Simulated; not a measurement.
System: rock-salt EuO. Method: r²SCAN+rVV10 (PAW).

Run with plane-wave cutoff 560 eV, 12×12×12 k mesh, Fermi–Dirac smearing 0.01 eV, spin-polarised with parallel moments, scalar-relativistic PAW data made under PBE.

Cell (relaxed at this level):

```
EuO
1.0
    0.00000     2.50985     2.50985
    2.50985     0.00000     2.50985
    2.50985     2.50985     0.00000
Eu O
1 1
Direct
  0.00000   0.00000   0.00000
  0.50000   0.50000   0.50000
```
Starting moments (μB, in the order of the record's atoms Eu O): 7.0 0.0.

**Question.** Estimate the bulk modulus B0 and magnetic moment (largest site, within a sphere) that the calculation returns.

**Answer.** 
bulk modulus B0: 110 GPa
magnetic moment (largest site, within a sphere): 6.63 μB

Measured, for comparison: bulk modulus 118 GPa (room temperature, not corrected to a static lattice, our sources range from 92.0 to 118; as tabulated in arXiv:1003.2039). Computed (rounded) less measured: bulk modulus not scored (sources differ).

Note: the gap of the solid is closed in this run; the 4f shell is treated without U or exact exchange, so its levels and filling can be wrong; this level leaves the solid without a gap, although one is measured.

Moments are spin moments.

Spin–orbit coupling is not included; it can open a gap where bands touch, and shift volumes and moduli.

Static lattice: no zero-point or thermal effects.

It cost around 5 core-minutes (rough) of CPU time.
